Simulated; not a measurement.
# Al₂H (doublet): the correlation ladder at angle Al2–Al1–H3 = 107.6°, cc-pVDZ

Aim: climb from Hartree-Fock through coupled cluster and multireference methods for Al₂H (doublet) at one geometry and basis, and see what each rung misses.

The runs use an electronic-structure code, Gaussian basis; cc-pVDZ, core rule «outside noble gas», up to 10 orbitals frozen.

The runs, in order: UHF; CCSD(T) on ROHF; CCSD(T) on UHF; BCCD(T) on ROHF; CISD; CCSDT(Q) on ROHF; CCSDT(Q) on UHF; CASSCF and MRCISD+Q, 3 electrons in 3 orbitals; CASSCF and NEVPT2, 3 electrons in 3 orbitals.

12 further runs of the same task are left out: 4 for a known fault of the program, 5 that didn't finish, 3 set aside as unsound or not needed.

**1. The geometry**

The geometry derives from a PBE0/def2-TZVP stationary point (not a proven minimum). One angle is set to the value named; bond lengths are kept.

3 atoms, charge 0, spin multiplicity 2.

Atoms are counted from 1 here; the program's logs count them from 0.

Bond lengths: Al1–Al2 2.677 Å, Al1–H3 1.619 Å. Angles: Al2–Al1–H3 107.6°.

In the tables R marks a restricted open-shell determinant and U an unrestricted one; 'pair' is the active space of 3 electrons in 3 orbitals; energies count from the table's Hartree-Fock row.

**2. UHF**

The input, in.yaml:

```yaml
crystal:
  periodic: [false, false, false]
  atoms:
    - {symbol: Al, position_ang: [-0.793548, 0.000000, 1.036328]}
    - {symbol: Al, position_ang: [0.787467, 0.000000, -1.123854]}
    - {symbol: H, position_ang: [0.162779, 0.000000, 2.342983]}
basis:
  gaussian: {orbitals: cc-pVDZ}
magnetization: {spin_polarized: true, initial_magnetization: 1}
hamiltonian: {xc: hf}
output: {orbitals: {seedname: orbitals}}
```

Run with:

```bash
> dft run in.yaml --threads 1 --pin off --events-out ev --progress --plain --max-ram 2393MiB
```

Log:

```text
Functional definition: HF
  name "HF"
  cite "Fock, Z. Phys. 61, 126 (1930) doi:10.1007/BF01340294"
  parent pbe
  exchange = exact_x
  correlation = 0
406 factors; integrals over basis functions are off by at most 1.1e-3 eV
mean field evaluation 1: about -13178.5846 eV, gradient 6.0e0 eV
mean field evaluation 2: about -13178.5868 eV, gradient 6.0e0 eV
mean field evaluation 4: about -13179.3096 eV, gradient 8.8e-1 eV
mean field evaluation 8: about -13179.3452 eV, gradient 1.6e-1 eV
mean field evaluation 16: about -13179.6364 eV, gradient 4.2e-1 eV
mean field evaluation 32: about -13179.5404 eV, gradient 6.9e-1 eV
mean field evaluation 64: about -13179.6418 eV, gradient 6.6e-2 eV
mean field evaluation 96: about -13179.3887 eV, gradient 1.1e0 eV
mean field evaluation 128: about -13179.6383 eV, gradient 1.6e-1 eV
mean field evaluation 160: about -13179.5688 eV, gradient 6.2e-1 eV
mean field evaluation 192: about -13178.1766 eV, gradient 6.0e-1 eV
mean field evaluation 224: about -13179.8041 eV, gradient 2.7e-1 eV
mean field evaluation 256: about -13179.7714 eV, gradient 2.1e-1 eV
mean field evaluation 288: about -13179.8062 eV, gradient 3.0e-2 eV
mean field evaluation 320: about -13179.7756 eV, gradient 3.8e-1 eV
mean field evaluation 352: about -13179.2744 eV, gradient 1.3e0 eV
mean field evaluation 384: about -13179.5181 eV, gradient 6.1e-1 eV
mean field evaluation 416: about -13179.3503 eV, gradient 2.2e-2 eV
mean field evaluation 448: about -13179.6278 eV, gradient 3.8e-1 eV
mean field -13179.81093366 eV, -484.3491182151 hartree, gradient 2.3e-6 eV, S^2 1.180052; 12 other end points of the search recorded, 0 dependent functions left out
reference -13179.81093366 eV, -484.3491182151 hartree; 14, 13 occupied and 27, 28 virtual orbitals, 406 factors
Total energy: -13179.81093366 eV, -484.3491182151 hartree
```

Wall time 2.7 s (1 thread of Arm Neoverse V1, shared host).

From the report: ⟨S²⟩ of the determinant 1.180 (pure doublet: 0.75).

**3. CCSD(T) on ROHF**

Edit in.yaml of step 2 so:

```diff
@@ -8,4 +8,3 @@
   gaussian: {orbitals: cc-pVDZ}
-magnetization: {spin_polarized: true, initial_magnetization: 1}
-hamiltonian: {xc: hf}
-output: {orbitals: {seedname: orbitals}}
+magnetization: {spin_polarized: false, initial_magnetization: 1}
+correlation: {method: ccsd_t, electrons: outside_noble_gas}
```

The command is unchanged.

Log, cut to the lines that bear on the results:

```text
Functional definition: HF
  name "HF"
  cite "Fock, Z. Phys. 61, 126 (1930) doi:10.1007/BF01340294"
  parent pbe
[...]
406 factors; integrals over basis functions are off by at most 1.1e-3 eV
[...]
mean field -13179.49963077 eV, -484.3376780452 hartree, gradient 2.3e-6 eV, S^2 0.750000; 15 other end points of the search recorded, 0 dependent functions left out
[...]
determinant -13179.49963077 eV, -484.3376780452 hartree, with singles and doubles -13183.09553482 eV, -484.4698250816 hartree
determinant -13179.28212751 eV, -484.3296849477 hartree, with singles and doubles -13183.02025762 eV, -484.4670586955 hartree
determinant -13178.34418970 eV, -484.2952163689 hartree, with singles and doubles -13182.09917957 eV, -484.4332097014 hartree
determinant -13177.29956488 eV, -484.2568271151 hartree, with singles and doubles -13181.24459635 eV, -484.4018043474 hartree
[...]
determinant -13176.90440370 eV, -484.2423052093 hartree, with singles and doubles -13180.99154395 eV, -484.3925048433 hartree
determinant -13179.49963077 eV, -484.3376780452 hartree, with singles and doubles -13183.10599831 eV, -484.4702096076 hartree
determinant -13179.28212751 eV, -484.3296849477 hartree, with singles and doubles -13183.01978726 eV, -484.4670414101 hartree
[...]
unrestricted determinant -13179.81093366 eV, -484.3491182151 hartree, S^2 1.1801
10 core orbitals not correlated: weight in the atoms' cores, before any rotation towards them, 1.000 or more for the frozen orbitals, at most 0.000 for the correlated occupied ones
reference -13179.49963077 eV, -484.3376780452 hartree; 4, 3 occupied and 27, 28 virtual orbitals, 406 factors
second order -2.51144048 eV of doubles, -0.05809956 eV of singles
cycle   1  -3.60636574 eV  change    1.8e-6 eV  update   3.9e-6
perturbative correction -0.12179111 eV, -0.0044757406 hartree
Total energy: -13183.22778762 eV, -484.4746852821 hartree
```

Wall time 6 s (1 thread of Arm Neoverse V1, shared host).

From the report: correlation -3.7282 eV; T1 0.092; largest double amplitude 0.10.

**4. CCSD(T) on UHF**

Edit in.yaml of step 3 so:

```diff
@@ -8,3 +8,3 @@
   gaussian: {orbitals: cc-pVDZ}
-magnetization: {spin_polarized: false, initial_magnetization: 1}
+magnetization: {spin_polarized: true, initial_magnetization: 1}
 correlation: {method: ccsd_t, electrons: outside_noble_gas}
```

The command is unchanged.

Log, cut to the lines that bear on the results:

```text
Functional definition: HF
  name "HF"
  cite "Fock, Z. Phys. 61, 126 (1930) doi:10.1007/BF01340294"
  parent pbe
[...]
406 factors; integrals over basis functions are off by at most 1.1e-3 eV
[...]
mean field -13179.81093366 eV, -484.3491182151 hartree, gradient 2.3e-6 eV, S^2 1.180052; 36 other end points of the search recorded, 0 dependent functions left out
determinant -13179.81093366 eV, -484.3491182151 hartree, with singles and doubles -13183.08222477 eV, -484.4693359462 hartree
determinant -13179.80393497 eV, -484.3488610183 hartree, with singles and doubles -13183.11064537 eV, -484.4703803839 hartree
determinant -13179.64469060 eV, -484.3430088957 hartree, with singles and doubles -13182.94664403 eV, -484.4643534458 hartree
determinant -13179.59907001 eV, -484.3413323697 hartree, with singles and doubles -13182.91206488 eV, -484.4630826854 hartree
[...]
determinant -13179.64469060 eV, -484.3430088957 hartree, with singles and doubles -13182.98093096 eV, -484.4656134672 hartree
determinant -13179.59907001 eV, -484.3413323697 hartree, with singles and doubles -13182.95959277 eV, -484.4648293034 hartree
determinant -13179.35399142 eV, -484.3323258978 hartree, with singles and doubles -13183.02027216 eV, -484.4670592299 hartree
determinant -13179.35048110 eV, -484.3321968960 hartree, with singles and doubles -13183.02306428 eV, -484.4671618382 hartree
10 core orbitals not correlated: weight in the atoms' cores, before any rotation towards them, 1.000 or more for the frozen orbitals, at most 0.000 for the correlated occupied ones
reference -13179.80393497 eV, -484.3488610183 hartree; 4, 3 occupied and 27, 28 virtual orbitals, 406 factors
second order -2.25122791 eV of doubles, -0.00000000 eV of singles
cycle   1  -3.31162048 eV  change    1.7e-6 eV  update   5.4e-6
perturbative correction -0.11161350 eV, -0.0041017206 hartree
Total energy: -13183.22716895 eV, -484.4746625467 hartree
```

It took 12 s on 1 thread of Arm Neoverse V1, shared host.

From the report: ⟨S²⟩ of the determinant 1.074 (pure doublet: 0.75); correlation -3.4232 eV; T1 0.071; largest double amplitude 0.09.

**5. BCCD(T) on ROHF**

Edit in.yaml of step 4 so:

```diff
@@ -8,3 +8,3 @@
   gaussian: {orbitals: cc-pVDZ}
-magnetization: {spin_polarized: true, initial_magnetization: 1}
-correlation: {method: ccsd_t, electrons: outside_noble_gas}
+magnetization: {spin_polarized: false, initial_magnetization: 1}
+correlation: {method: bccd_t, electrons: outside_noble_gas}
```

Launched as before.

Log, cut to the lines that bear on the results:

```text
Functional definition: HF
  name "HF"
  cite "Fock, Z. Phys. 61, 126 (1930) doi:10.1007/BF01340294"
  parent pbe
[...]
406 factors; integrals over basis functions are off by at most 1.1e-3 eV
[...]
mean field -13179.49963077 eV, -484.3376780452 hartree, gradient 2.3e-6 eV, S^2 0.750000; 15 other end points of the search recorded, 0 dependent functions left out
[...]
determinant -13179.49963077 eV, -484.3376780452 hartree, with singles and doubles -13183.09553482 eV, -484.4698250816 hartree
determinant -13179.28212751 eV, -484.3296849477 hartree, with singles and doubles -13183.02025762 eV, -484.4670586955 hartree
determinant -13178.34418970 eV, -484.2952163689 hartree, with singles and doubles -13182.09917957 eV, -484.4332097014 hartree
determinant -13177.29956488 eV, -484.2568271151 hartree, with singles and doubles -13181.24459635 eV, -484.4018043474 hartree
[...]
determinant -13176.90440370 eV, -484.2423052093 hartree, with singles and doubles -13180.99154395 eV, -484.3925048433 hartree
determinant -13179.49963077 eV, -484.3376780452 hartree, with singles and doubles -13183.10599831 eV, -484.4702096076 hartree
determinant -13179.28212751 eV, -484.3296849477 hartree, with singles and doubles -13183.01978726 eV, -484.4670414101 hartree
[...]
unrestricted determinant -13179.81093366 eV, -484.3491182151 hartree, S^2 1.1801
10 core orbitals not correlated: weight in the atoms' cores, before any rotation towards them, 1.000 or more for the frozen orbitals, at most 0.000 for the correlated occupied ones
reference -13179.49963077 eV, -484.3376780452 hartree; 4, 3 occupied and 27, 28 virtual orbitals, 406 factors
second order -2.51144048 eV of doubles, -0.05809956 eV of singles
cycle   1  -3.64498940 eV  change   -3.9e-2 eV  update   3.2e-2
[...]
cycle  15  -3.60998191 eV  change    1.1e-7 eV  update   8.6e-6
perturbative correction -0.12248484 eV, -0.0045012347 hartree
Total energy: -13183.23209752 eV, -484.4748436681 hartree
```

Wall time 6 s (1 thread of Arm Neoverse V1, shared host).

From the report: correlation -3.7325 eV; largest double amplitude 0.08.

**6. CISD**

Edit in.yaml of step 5 so:

```diff
@@ -9,2 +9,2 @@
 magnetization: {spin_polarized: false, initial_magnetization: 1}
-correlation: {method: bccd_t, electrons: outside_noble_gas}
+correlation: {active_space: {ras: {orbitals: [3, 1, 27], electrons: 7, max_holes: 2, max_particles: 2}, fixed_orbitals: true}}
```

Same command.

Log:

```text
Functional definition: HF
  name "HF"
  cite "Fock, Z. Phys. 61, 126 (1930) doi:10.1007/BF01340294"
  parent pbe
  exchange = exact_x
  correlation = 0
406 factors; integrals over basis functions are off by at most 1.1e-3 eV
mean field evaluation 1: about -13178.5863 eV, gradient 7.7e0 eV
mean field evaluation 2: about -13178.5884 eV, gradient 7.7e0 eV
mean field evaluation 4: about -13179.2621 eV, gradient 1.0e0 eV
mean field evaluation 8: about -13179.2821 eV, gradient 5.6e-3 eV
mean field evaluation 16: about -13179.2977 eV, gradient 2.2e-1 eV
mean field evaluation 32: about -13179.2831 eV, gradient 1.2e-1 eV
mean field evaluation 64: about -13179.4717 eV, gradient 4.3e-1 eV
mean field -13179.49963077 eV, -484.3376780452 hartree, gradient 2.3e-6 eV, S^2 0.750000; 10 other end points of the search recorded, 0 dependent functions left out
reference -13179.49963077 eV, -484.3376780452 hartree; 14, 13 occupied and 27, 28 virtual orbitals, 406 factors
state -13182.78610684 eV, -484.4584538130 hartree
Total energy: -13182.78610684 eV, -484.4584538130 hartree
```

Wall time 1.3 s (1 thread of Arm Neoverse V1, shared host).

From the report: 9,877 determinants.

(Continued in part 2 of 2.)
